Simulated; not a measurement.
# AlBH+ (quintet): correlated methods under varied settings

Aim: run AlBH+ (quintet) at one geometry under a spread of methods and options, and see what each costs and gives.

Method: the settings change from run to run; program: unnamed code, Gaussian basis.

20 further runs of the same task are left out: 8 that didn't finish, 12 set aside as unsound or not needed.

## 1. The system

The geometry is a PBE0/def2-TZVP stationary point (not a proven minimum) of the parent state, kept for this charge and spin.

3 atoms, charge 1, spin multiplicity 5.

Atoms are counted from 1 here; the program's logs count them from 0.

Bond lengths: B1–Al2 1.937 Å, Al2–H3 1.577 Å. Angles: B1–Al2–H3 180.0°.

## 2. CASSCF(6,7)/STO-3G

The input, in.yaml:

```yaml
crystal:
  periodic: [false, false, false]
  atoms:
    - {symbol: B, position_ang: [0.000000, 0.000000, 1.817000]}
    - {symbol: Al, position_ang: [0.000000, 0.000000, -0.120000]}
    - {symbol: H, position_ang: [0.000000, 0.000000, -1.697000]}
basis:
  gaussian: {orbitals: STO-3G}
total_charge: 1
magnetization: {spin_polarized: false, initial_magnetization: 4}
correlation: {active_space: {window: {electrons: 6, orbitals: 7}}}
```

The run is started by

```sh
> dft run in.yaml --threads 1 --pin off --events-out ev --progress --plain --max-ram 2393MiB
```

What it wrote:

```text
Functional definition: HF
  name "HF"
  cite "Fock, Z. Phys. 61, 126 (1930) doi:10.1007/BF01340294"
  parent pbe
  exchange = exact_x
  correlation = 0
166 factors; integrals over basis functions are off by at most 1.4e-4 eV
mean field evaluation 1: about -7163.8624 eV, gradient 1.7e1 eV
mean field evaluation 2: about -7163.8687 eV, gradient 1.7e1 eV
mean field evaluation 4: about -7167.6249 eV, gradient 4.1e0 eV
mean field evaluation 8: about -7168.7901 eV, gradient 1.4e0 eV
mean field evaluation 16: about -7168.8610 eV, gradient 3.6e-6 eV
mean field evaluation 32: about -7164.6049 eV, gradient 1.2e0 eV
mean field -7168.86104471 eV, -263.4507841645 hartree, gradient 3.6e-6 eV, S^2 6.000000; 2 other end points of the search recorded, 0 dependent functions left out
reference -7168.86104471 eV, -263.4507841645 hartree; 11, 7 occupied and 4, 8 virtual orbitals, 166 factors
state -7169.74335656 eV, -263.4832085270 hartree
Total energy: -7169.74335656 eV, -263.4832085270 hartree
```

Run time: 0.75 s. Hardware: 1 thread of Arm Neoverse N1, shared host.

From the report: 147 determinants; active occupations 1.94, 1.01, 1.00, 0.99, 0.99, 0.05, 0.02.

## 3. BCCD(T) on UHF/6-31G*

The input, in.yaml:

```yaml
crystal:
  periodic: [false, false, false]
  atoms:
    - {symbol: B, position_ang: [0.000000, 0.000000, 1.817000]}
    - {symbol: Al, position_ang: [0.000000, 0.000000, -0.120000]}
    - {symbol: H, position_ang: [0.000000, 0.000000, -1.697000]}
basis:
  gaussian: {orbitals: "6-31G*"}
total_charge: 1
magnetization: {spin_polarized: true, initial_magnetization: 4}
correlation: {method: bccd_t, electrons: outside_noble_gas, diis_vectors: 12}
```

Launched as before.

What it wrote (excerpt; [...] marks lines left out):

```text
Functional definition: HF
  name "HF"
  cite "Fock, Z. Phys. 61, 126 (1930) doi:10.1007/BF01340294"
  parent pbe
[...]
336 factors; integrals over basis functions are off by at most 1.1e-3 eV
[...]
mean field -7255.24496946 eV, -266.6253348459 hartree, gradient 2.8e-6 eV, S^2 6.016579; 2 other end points of the search recorded, 0 dependent functions left out
6 core orbitals not correlated: weight in the atoms' cores, before any rotation towards them, 1.000 or more for the frozen orbitals, at most 0.000 for the correlated occupied ones
reference -7255.24496946 eV, -266.6253348459 hartree; 5, 1 occupied and 25, 29 virtual orbitals, 336 factors
second order -1.28090255 eV of doubles, -0.00000000 eV of singles
cycle   1  -1.62103336 eV  change   -3.4e-1 eV  update   6.6e-2
[...]
cycle  15  -1.92910555 eV  change   -3.0e-6 eV  update   2.1e-6
perturbative correction -0.10468610 eV, -0.0038471433 hartree
Total energy: -7257.27876111 eV, -266.7000753107 hartree
```

Run time: 1.7 s. Hardware: 1 thread of Arm Neoverse N1, shared host.

From the report: ⟨S²⟩ of the determinant 6.017 (pure quintet: 6.00); correlation -2.0338 eV; largest double amplitude 0.10.

## 4. NEVPT4(SD)(6,6)/STO-3G

The input, in.yaml:

```yaml
crystal:
  periodic: [false, false, false]
  atoms:
    - {symbol: B, position_ang: [0.000000, 0.000000, 1.817000]}
    - {symbol: Al, position_ang: [0.000000, 0.000000, -0.120000]}
    - {symbol: H, position_ang: [0.000000, 0.000000, -1.697000]}
basis:
  gaussian: {orbitals: STO-3G}
total_charge: 1
magnetization: {spin_polarized: false, initial_magnetization: 4}
correlation: {method: fic_nevpt4_sd, electrons: valence, active_space: {window: {electrons: 6, orbitals: 6}, states: [{multiplicity: 5, weights: [1, 1, 0.5, 0.5]}, {multiplicity: 7, weights: [1]}]}}
```

Same command.

What it wrote (excerpt; [...] marks lines left out):

```text
Functional definition: HF
  name "HF"
  cite "Fock, Z. Phys. 61, 126 (1930) doi:10.1007/BF01340294"
  parent pbe
[...]
239 factors; integrals over basis functions are off by at most 2.6e-8 eV
[...]
mean field -7168.86114120 eV, -263.4507877105 hartree, gradient 4.1e-6 eV, S^2 6.000000; 2 other end points of the search recorded, 0 dependent functions left out
reference -7168.86114120 eV, -263.4507877105 hartree; 11, 7 occupied and 4, 8 virtual orbitals, 239 factors
state -7169.25791232 eV, -263.4653687803 hartree
state -7165.90842014 eV, -263.3422772129 hartree
state -7165.23448992 eV, -263.3175107341 hartree
state -7165.23448992 eV, -263.3175107341 hartree
state -7169.25791232 eV, -263.4653687803 hartree; corrected -7170.18910203 eV, -263.4995893708 hartree
state -7165.90842014 eV, -263.3422772129 hartree; corrected -7167.41125892 eV, -263.3975055195 hartree
state -7165.23448992 eV, -263.3175107341 hartree; corrected -7166.51971217 eV, -263.3647417806 hartree
state -7165.23448992 eV, -263.3175107341 hartree; corrected -7166.51971217 eV, -263.3647417806 hartree
state -7160.27008077 eV, -263.1350720630 hartree
state -7160.27008077 eV, -263.1350720630 hartree; corrected -7160.96470610 eV, -263.1605990729 hartree
Total energy: -7166.27119480 eV, -263.3556089359 hartree
```

It took 1.4 s on 1 thread of Arm Neoverse N1, shared host.

From the report: 18 determinants; active occupations (of the averaged states) 1.50, 1.21, 0.98, 0.88, 0.88, 0.56.

## 5. MRCISD+Q(4,6)/6-31G

The input, in.yaml:

```yaml
crystal:
  periodic: [false, false, false]
  atoms:
    - {symbol: B, position_ang: [0.000000, 0.000000, 1.817000]}
    - {symbol: Al, position_ang: [0.000000, 0.000000, -0.120000]}
    - {symbol: H, position_ang: [0.000000, 0.000000, -1.697000]}
basis:
  gaussian: {orbitals: 6-31G}
total_charge: 1
magnetization: {spin_polarized: false, initial_magnetization: 4}
correlation: {method: fic_mrcisd_q, electrons: outside_noble_gas, active_space: {window: {electrons: 4, orbitals: 6}}}
scf: {lower_state_search: full}
```

Same command.

What it wrote (excerpt; [...] marks lines left out):

```text
Functional definition: HF
  name "HF"
  cite "Fock, Z. Phys. 61, 126 (1930) doi:10.1007/BF01340294"
  parent pbe
[...]
296 factors; integrals over basis functions are off by at most 1.3e-4 eV
[...]
mean field -7254.01854407 eV, -266.5802645441 hartree, gradient 2.5e-6 eV, S^2 6.000000; 7 other end points of the search recorded, 0 dependent functions left out
reference -7254.01854407 eV, -266.5802645441 hartree; 11, 7 occupied and 13, 17 virtual orbitals, 296 factors
state -7254.24185417 eV, -266.5884710389 hartree
contracted CI cycle   1: correlation 0.00000000 eV, 0.0000000000 hartree, residual 6.20e0 eV
contracted CI cycle   2: correlation -1.15532473 eV, -0.0424574009 hartree, residual 1.80e0 eV
contracted CI cycle   3: correlation -1.28962388 eV, -0.0473928034 hartree, residual 1.08e0 eV
contracted CI cycle   4: correlation -1.35519118 eV, -0.0498023575 hartree, residual 8.01e-1 eV
contracted CI cycle   5: correlation -1.39578513 eV, -0.0512941575 hartree, residual 4.81e-1 eV
contracted CI cycle   6: correlation -1.40520556 eV, -0.0516403520 hartree, residual 2.15e-1 eV
contracted CI cycle   7: correlation -1.40665630 eV, -0.0516936656 hartree, residual 7.03e-2 eV
contracted CI cycle   8: correlation -1.40680354 eV, -0.0516990765 hartree, residual 2.30e-2 eV
contracted CI cycle   9: correlation -1.40682059 eV, -0.0516997030 hartree, residual 9.72e-3 eV
contracted CI cycle  10: correlation -1.40682413 eV, -0.0516998334 hartree, residual 4.78e-3 eV
contracted CI cycle  11: correlation -1.40682492 eV, -0.0516998623 hartree, residual 1.88e-3 eV
contracted CI cycle  12: correlation -1.40682503 eV, -0.0516998664 hartree, residual 6.02e-4 eV
state -7254.24185417 eV, -266.5884710389 hartree; corrected -7255.89715450 eV, -266.6493022040 hartree
Total energy: -7255.89715450 eV, -266.6493022040 hartree
```

It took 1.5 s on 1 thread of Arm Neoverse N1, shared host.

From the report: 4 determinants; active occupations 1.00, 1.00, 0.98, 0.98, 0.02, 0.02.

## 6. CASCI(4,9)/6-31G

The input, in.yaml:

```yaml
crystal:
  periodic: [false, false, false]
  atoms:
    - {symbol: B, position_ang: [0.000000, 0.000000, 1.817000]}
    - {symbol: Al, position_ang: [0.000000, 0.000000, -0.120000]}
    - {symbol: H, position_ang: [0.000000, 0.000000, -1.697000]}
basis:
  gaussian: {orbitals: 6-31G, fitting: {mean_field: def2-universal-jkfit}}
total_charge: 1
magnetization: {spin_polarized: false, initial_magnetization: 4}
correlation: {active_space: {window: {electrons: 4, orbitals: 9}, fixed_orbitals: true}}
scf: {lower_state_search: off}
```

Same command.

What it wrote:

```text
Functional definition: HF
  name "HF"
  cite "Fock, Z. Phys. 61, 126 (1930) doi:10.1007/BF01340294"
  parent pbe
  exchange = exact_x
  correlation = 0
these checks for a lower state are left out or cut short: stability, starts, cluster_reference, orbital_swaps, neighbouring_geometries, increment
221 factors; integrals over basis functions are off by at most 8.7e-2 eV
mean field evaluation 1: about -7251.6139 eV, gradient 1.1e1 eV
mean field evaluation 2: about -7251.1427 eV, gradient 1.3e1 eV
mean field evaluation 4: about -7253.3539 eV, gradient 1.2e0 eV
mean field evaluation 8: about -7253.3933 eV, gradient 3.1e-1 eV
mean field evaluation 16: about -7254.0183 eV, gradient 5.7e-3 eV
mean field -7254.01829333 eV, -266.5802553296 hartree, gradient 6.1e-6 eV, S^2 6.000000; 0 other end points of the search recorded, 0 dependent functions left out
reference -7254.01829333 eV, -266.5802553296 hartree; 11, 7 occupied and 13, 17 virtual orbitals, 221 factors
state -7254.20376679 eV, -266.5870713535 hartree
Total energy: -7254.20376679 eV, -266.5870713535 hartree
Checks for a lower state left out: stability, starts, cluster_reference, orbital_swaps, neighbouring_geometries, increment
```

It took 0.18 s on 1 thread of Arm Neoverse N1, shared host.

From the report: 40 determinants; active occupations 1.00, 0.99, 0.99, 0.99, 0.01, 0.01, 0.01, 0.00, 0.00.

## 7. HF/def2-SVP

The input, in.yaml:

```yaml
crystal:
  periodic: [false, false, false]
  atoms:
    - {symbol: B, position_ang: [0.000000, 0.000000, 1.817000]}
    - {symbol: Al, position_ang: [0.000000, 0.000000, -0.120000]}
    - {symbol: H, position_ang: [0.000000, 0.000000, -1.697000]}
basis:
  gaussian: {orbitals: def2-SVP}
total_charge: 1
magnetization: {spin_polarized: true, initial_magnetization: 4}
hamiltonian: {xc: hf}
accuracy: high
output: {orbitals: {seedname: orbitals}}
```

Same command.

What it wrote:

```text
Functional definition: HF
  name "HF"
  cite "Fock, Z. Phys. 61, 126 (1930) doi:10.1007/BF01340294"
  parent pbe
  exchange = exact_x
  correlation = 0
671 factors; integrals over basis functions are off by at most 5.3e-9 eV
mean field evaluation 1: about -7249.6484 eV, gradient 1.3e1 eV
mean field evaluation 2: about -7249.7432 eV, gradient 1.3e1 eV
mean field evaluation 4: about -7251.7162 eV, gradient 2.4e0 eV
mean field evaluation 8: about -7251.4888 eV, gradient 2.3e0 eV
mean field evaluation 16: about -7252.9980 eV, gradient 1.4e-2 eV
mean field evaluation 32: about -7249.7669 eV, gradient 1.1e0 eV
mean field -7252.99804225 eV, -266.5427617940 hartree, gradient 3.1e-8 eV, S^2 6.016985; 0 other end points of the search recorded, 0 dependent functions left out
reference -7252.99804225 eV, -266.5427617940 hartree; 11, 7 occupied and 26, 30 virtual orbitals, 671 factors
Total energy: -7252.99804225 eV, -266.5427617940 hartree
```

It took 0.6 s on 1 thread of Arm Neoverse N1, shared host.

From the report: ⟨S²⟩ of the determinant 6.017 (pure quintet: 6.00).

## 8. HF/def2-SVPD

Edit in.yaml of step 7 so:

```diff
@@ -7,5 +7,5 @@
 basis:
-  gaussian: {orbitals: def2-SVP}
+  gaussian: {orbitals: def2-SVPD}
 total_charge: 1
-magnetization: {spin_polarized: true, initial_magnetization: 4}
+magnetization: {spin_polarized: false, initial_magnetization: 4}
 hamiltonian: {xc: hf}
```

Launched as before.

What it wrote:

```text
Functional definition: HF
  name "HF"
  cite "Fock, Z. Phys. 61, 126 (1930) doi:10.1007/BF01340294"
  parent pbe
  exchange = exact_x
  correlation = 0
913 factors; integrals over basis functions are off by at most 3.8e-9 eV
mean field evaluation 1: about -7249.5678 eV, gradient 1.4e1 eV
mean field evaluation 2: about -7249.6430 eV, gradient 1.4e1 eV
mean field evaluation 4: about -7251.7761 eV, gradient 3.3e0 eV
mean field evaluation 8: about -7252.0329 eV, gradient 2.1e0 eV
mean field evaluation 16: about -7253.1282 eV, gradient 1.7e-3 eV
mean field evaluation 32: about -7249.2843 eV, gradient 9.6e0 eV
mean field -7253.12824267 eV, -266.5475465710 hartree, gradient 4.0e-8 eV, S^2 6.000000; 1 other end points of the search recorded, 0 dependent functions left out
reference -7253.12824267 eV, -266.5475465710 hartree; 11, 7 occupied and 41, 45 virtual orbitals, 913 factors
Total energy: -7253.12824267 eV, -266.5475465710 hartree
```

Wall time 1.3 s (1 thread of Arm Neoverse N1, shared host).

## 9. MP2 on UHF/def2-SVPD

Edit in.yaml of step 8 so:

```diff
@@ -9,5 +9,4 @@
 total_charge: 1
-magnetization: {spin_polarized: false, initial_magnetization: 4}
-hamiltonian: {xc: hf}
-accuracy: high
-output: {orbitals: {seedname: orbitals}}
+magnetization: {spin_polarized: true, initial_magnetization: 4}
+correlation: {method: mp2, electrons: valence}
+output: {forces: true}
```

The command is unchanged.

What it wrote (excerpt; [...] marks lines left out):

```text
Functional definition: HF
  name "HF"
  cite "Fock, Z. Phys. 61, 126 (1930) doi:10.1007/BF01340294"
  parent pbe
[...]
490 factors; integrals over basis functions are off by at most 8.9e-4 eV
[...]
mean field -7253.16368320 eV, -266.5488489866 hartree, gradient 1.8e-6 eV, S^2 6.015770; 2 other end points of the search recorded, 0 dependent functions left out
6 core orbitals not correlated: weight in the atoms' cores, before any rotation towards them, 1.000 or more for the frozen orbitals, at most 0.000 for the correlated occupied ones
reference -7253.16368320 eV, -266.5488489866 hartree; 5, 1 occupied and 41, 45 virtual orbitals, 490 factors
second order -1.45921150 eV of doubles, -0.00000000 eV of singles
[...]
Total energy: -7254.62289470 eV, -266.6024740201 hartree
Atom 0 at     0.000000     0.000000     1.817000 Å, force    -0.000000     0.000000     1.509973 eV/Å
Atom 1 at     0.000000     0.000000    -0.120000 Å, force     0.000000     0.000000    -1.663689 eV/Å
Atom 2 at     0.000000     0.000000    -1.697000 Å, force    -0.000000    -0.000000     0.153716 eV/Å
Dipole moment:    -0.000000     0.000000    -0.448431 e Å
```

It took 1.3 s on 1 thread of Arm Neoverse N1, shared host.

From the report: ⟨S²⟩ of the determinant 6.016 (pure quintet: 6.00).

## 10. NEVPT4(SD)(4,7)/6-31G*

The input, in.yaml:

```yaml
crystal:
  periodic: [false, false, false]
  atoms:
    - {symbol: B, position_ang: [0.000000, 0.000000, 1.817000]}
    - {symbol: Al, position_ang: [0.000000, 0.000000, -0.120000]}
    - {symbol: H, position_ang: [0.000000, 0.000000, -1.697000]}
basis:
  gaussian: {orbitals: "6-31G*"}
total_charge: 1
magnetization: {spin_polarized: false, initial_magnetization: 4}
correlation: {method: fic_nevpt4_sd, electrons: valence, active_space: {window: {electrons: 4, orbitals: 7}}}
```

Launched as before.

What it wrote:

```text
Functional definition: HF
  name "HF"
  cite "Fock, Z. Phys. 61, 126 (1930) doi:10.1007/BF01340294"
  parent pbe
  exchange = exact_x
  correlation = 0
336 factors; integrals over basis functions are off by at most 1.1e-3 eV
mean field evaluation 1: about -7252.1167 eV, gradient 1.3e1 eV
mean field evaluation 2: about -7252.1444 eV, gradient 1.3e1 eV
mean field evaluation 4: about -7253.9208 eV, gradient 3.4e0 eV
mean field evaluation 8: about -7254.2369 eV, gradient 1.6e0 eV
mean field evaluation 16: about -7255.2043 eV, gradient 1.4e-1 eV
mean field evaluation 32: about -7255.2065 eV, gradient 5.4e-5 eV
mean field -7255.20652818 eV, -266.6239221551 hartree, gradient 2.4e-6 eV, S^2 6.000000; 2 other end points of the search recorded, 0 dependent functions left out
reference -7255.20652818 eV, -266.6239221551 hartree; 11, 7 occupied and 25, 29 virtual orbitals, 336 factors
state -7255.62803991 eV, -266.6394124255 hartree
state -7255.62803991 eV, -266.6394124255 hartree; corrected -7256.97396489 eV, -266.6888742560 hartree
Total energy: -7256.97396489 eV, -266.6888742560 hartree
```

Wall time 1.8 s (1 thread of Arm Neoverse N1, shared host).

From the report: 12 determinants; active occupations 1.00, 0.99, 0.99, 0.99, 0.01, 0.01, 0.01.

## 11. All runs side by side

Where basis and cores are those of an earlier FCI/6-31G run (-7255.8452 eV), and the state is the same kind, the miss against it is given.

| level | correlated | functions | energy (eV) | from FCI (meV) | time |
| --- | --- | --- | --- | --- | --- |
| CASSCF(6,7)/STO-3G |  | 15 | -7169.7434 |  | 0.75 s |
| BCCD(T) on UHF/6-31G* | outside noble gas | 36 | -7257.2788 |  | 1.7 s |
| NEVPT4(SD)(6,6)/STO-3G (mean of several states) | valence | 15 | -7166.2712 |  | 1.4 s |
| MRCISD+Q(4,6)/6-31G | outside noble gas | 24 | -7255.8972 | -52.0 | 1.5 s |
| CASCI(4,9)/6-31G |  | 24 | -7254.2038 | 1641.4 | 0.18 s |
| HF/def2-SVP |  | 37 | -7252.9980 |  | 0.6 s |
| HF/def2-SVPD |  | 52 | -7253.1282 |  | 1.3 s |
| MP2 on UHF/def2-SVPD | valence | 52 | -7254.6229 |  | 1.3 s |
| NEVPT4(SD)(4,7)/6-31G* | valence | 36 | -7256.9740 |  | 1.8 s |

## 12. Results

```
quantity                          value
    runs                              9
quickest       CASCI(4,9)/6-31G, 0.18 s
 slowest  NEVPT4(SD)(4,7)/6-31G*, 1.8 s
```

What this shows: Total energies in different bases, with other cores or another treatment of relativity can't be set against each other. NEVPT4(SD)(4,7)/6-31G* took 10 times as long as CASCI(4,9)/6-31G; the jobs differ in more than the method. Hartree-Fock, CASSCF and CASCI lack dynamic correlation by design.
